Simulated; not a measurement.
Rock-salt LiBr was calculated with r²SCAN (plane waves, PAW).

Settings: plane-wave cutoff 560 eV, 10×10×10 k mesh, Fermi–Dirac smearing 0.01 eV, scalar-relativistic PAW data made under PBE.

Pressure at four volumes; x = ln(V/20.570 Å³). One pressure is withheld.

| V (Å³/atom) | x | P (GPa) |
|---|---|---|
| 19.336 | -0.0619 | 1.978 |
| 20.570 | 0.0000 | 0.001 |
| 21.393 | 0.0392 | -1.002 |
| 21.805 | 0.0583 | ? |

**Question.** Pass a parabola P(x) through the three rows shown, estimate the bulk modulus and its pressure derivative near zero pressure, and predict the withheld pressure.

**Answer.** Slopes between the rows: (0.001 − (1.978))/(0.0000 − (-0.0619)) = -31.94 and (-1.002 − (0.001))/(0.0392 − (0.0000)) = -25.59 GPa. Their difference over the span 0.1011 is c = 6.35/0.1011 = 62.8 GPa, so P(x) = 1.978 + (-31.94)(x − (-0.0619)) + 62.8 (x − (-0.0619))(x − (0.0000)). At the middle row B = −dP/dx = −[-31.94 + 62.8 × 0.0619] = 28.1 GPa, and B′ = dB/dP = 2c/B = 4.5. At x = 0.0583 the parabola gives -1.421 GPa; the run gives -1.427 GPa. The Birch–Murnaghan fit to the energies at all volumes has B0 = 27.9 GPa and B′ = 4.4.

Measured, for comparison: bulk modulus 26.3 GPa (4 K, no zero-point or thermal correction; as tabulated in Doll and Stoll (1998), arXiv:cond-mat/9801031). Computed less measured: bulk modulus +6 %.
